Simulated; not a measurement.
Ladder of methods for the Born effective charge (magnitude) of rock-salt BaO

Reference value: 2.69 e (measured, temperature not stated, not corrected to a static lattice, magnitude, sources range from 2.69 to 2.97; as tabulated in Posternak et al. (1997), arXiv:cond-mat/9702086).

```tsv
level (code)	value (e)	cell (Å³/atom)	difference (%)
LDA	2.80	20.06	+4.1
PBE	2.73	21.65	+1.5
PBEsol	2.78	20.68	+3.3
```

With a margin of 10.4 % (twice that across the reference) picked here for doubts on the reference and the settings, and for temperature and zero-point motion, these levels can't be ranked.

The measured value isn't corrected to a static lattice, so vibrations enter the comparison.  Each level is taken at its own relaxed cell. The program's density-functional and Hartree–Fock values are scalar-relativistic unless marked +SOC, with PAW data made under PBE.

Differences are worked out from the printed values.

The program is a first-principles code.
